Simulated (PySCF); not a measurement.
# wB97M-V/def2-SVPD run of CHCl2F (dichlorofluoromethane)

Aim: the energy of CHCl2F (dichlorofluoromethane). Input form: a Python script.

Program for the calculation: PySCF 2.14.0.

1 further run of the same task is left out (set aside as unsound or not needed).

## 1. The structure to begin with

The species is CHCl2F (5 atoms), meant as a singlet with charge 0. SMILES: `FC(Cl)Cl`. The shape is that of a PBE0-D4/def2-TZVP optimisation.

Bond lengths: F1–C2 1.340 Å, C2–Cl3 1.759 Å, C2–Cl4 1.759 Å, C2–H5 1.088 Å. Angles: F1–C2–Cl3 109.4°, F1–C2–Cl4 109.4°, Cl3–C2–Cl4 111.6°, F1–C2–H5 109.7°, Cl3–C2–H5 108.4°, Cl4–C2–H5 108.4°.

## 2. The energy at wB97M-V/def2-SVPD

input.py

```python
# FC(Cl)Cl
from pyscf import gto, dft

mol = gto.Mole()
mol.atom = [
    ('F', (-0.590600, 0.132500, 1.230400)),
    ('C', (0.006400, 0.099400, 0.030700)),
    ('Cl', (1.459900, -0.886800, 0.126900)),
    ('Cl', (-1.120400, -0.525200, -1.167100)),
    ('H', (0.294600, 1.106400, -0.262500)),
]
mol.verbose = 3
mol.basis = 'def2-svpd'
mol.max_memory = 1860
mol.spin = 0
mol.build()

myscf = dft.RKS(mol)
myscf.xc = 'wb97m-v'
myscf.conv_tol = 1e-10
myscf.grids.level = 5
myscf.nlcgrids.level = 1
myscf.kernel()
if not myscf.converged:
    myscf = myscf.newton().run(myscf.mo_coeff, myscf.mo_occ)

energy = myscf.e_tot
print(f'total energy: {energy:.8f} hartree')
```

Launch:

```
$ OMP_NUM_THREADS=1 python input.py
```

Q: Predict the results. Wanted: total energy; dipole moment; HOMO energy; LUMO energy; HOMO–LUMO gap.

Computed results:

At wB97M-V/def2-SVPD:

| quantity | value |
| --- | --- |
| total energy | -1058.48661 Eh |
| dipole moment | 1.28 D |
| HOMO energy | -11.58 eV |
| LUMO energy | 1.27 eV |
| HOMO–LUMO gap | 12.85 eV |

**Reading.** The measured dipole moment is 1.29 D (NIST CCCBDB); the computed value is within 0.01 D.

**Sources of the measured values.**

NIST CCCBDB quotes, for the gas: dipole moment 1.29 D.

The PySCF run behind this (5 atoms in its input) needed 3.9 min of wall time on one thread of Intel Xeon at 2.5 GHz (Skylake/Cascade Lake). The host was shared, so the time is rough.
